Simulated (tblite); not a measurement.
**GFN2-xTB run of COF2 (carbonyl fluoride)**

Wanted: the polarisability of COF2 (carbonyl fluoride). 

Program for the calculation: tblite 0.8.0.

16 further runs of the same task are left out: 16 set aside as unsound or not needed.

**The experiment to reproduce.**

NIST CCCBDB quotes, for the gas: dipole moment 0.95 D.

The results are compared with them further down.

## (1) The system as given

The species is COF2 (4 atoms), meant as a singlet with charge 0. As SMILES, `O=C(F)F`. Geometry: relaxed at PBE0-D4/def2-TZVP.

Bond lengths: O1–C2 1.169 Å, C2–F3 1.309 Å, C2–F4 1.309 Å. Angles: O1–C2–F3 126.1°, O1–C2–F4 126.1°, F3–C2–F4 107.8°.

## (2) The polarisability at GFN2-xTB

molecule.xyz

```xyz
4
start geometry
O     -1.242660    -0.157400     0.153910
C     -0.091830    -0.011630     0.011370
F      0.845490    -0.826670     0.424670
F      0.488990     0.995700    -0.589960
```

run.py

```python
import json
import numpy as np
from tblite.interface import Calculator
from tblite.library import ffi
from tblite.interface import symbols_to_numbers

symbols = list(map(str, np.loadtxt("molecule.xyz", skiprows=2, usecols=0, dtype=str, ndmin=1)))
numbers = np.array(symbols_to_numbers(symbols))
positions = np.loadtxt("molecule.xyz", skiprows=2, usecols=(1, 2, 3), ndmin=2) / 0.529177210903

def dipole(field):
    calc = Calculator("GFN2-xTB", numbers, positions, charge=0, uhf=0)
    calc.set("verbosity", 0)
    calc.set("accuracy", 0.01)
    calc.add("electric-field", ffi.new("double[3]", list(field)))
    return calc.singlepoint()

F = 0.001  # field step, atomic units
result = dipole([0.0, 0.0, 0.0])
alpha = np.array([(dipole(F * v).get('dipole') - dipole(-F * v).get('dipole')) / (2 * F) for v in np.eye(3)])
print(f"E = {result.get('energy'):.8f} Eh")
print("polarizability tensor (bohr^3)")
for row in alpha:
    print("".join(f"{v:12.4f}" for v in row))
w = np.linalg.eigvalsh((alpha + alpha.T) / 2)
print("principal values", np.round(w, 3), " isotropic %.3f" % w.mean())
out = {k: np.asarray(result.get(k)).tolist() for k in ("energy", "gradient", "charges", "dipole", "orbital-energies", "orbital-occupations")}
out.update(symbols=symbols, positions=(positions * 0.529177210903).tolist(), alpha=alpha.tolist())
json.dump(out, open("results.json", "w"))
```

On the command line:

```
$ python run.py
```

The program printed:

```text
E = -15.66890062 Eh
polarizability tensor (bohr^3)
     13.7827      0.5580     -0.8769
      0.5581      7.2033     -2.4057
     -0.8771     -2.4057      4.4208
principal values [ 3.011  8.434 13.962]  isotropic 8.469
```

Wall time 0.26 s (1 thread of Arm Neoverse N1, shared host).

## (3) Outcome

Level: GFN2-xTB.

| quantity | value |
| --- | --- |
| total energy | -15.66890 Eh |
| dipole moment | 0.74 D |
| HOMO energy | -14.66 eV |
| LUMO energy | -8.46 eV |
| HOMO–LUMO gap | 6.20 eV |
| largest force on an atom | 1.191 eV/Å |
| mean static polarisability | 8.5 bohr³ |

The largest force is 1.19 eV/Å: the shape isn't a stationary point for this species at this level. Experiment gives 0.95 D for the dipole moment (NIST CCCBDB), so the computed value is 0.21 D (22 %) too low.
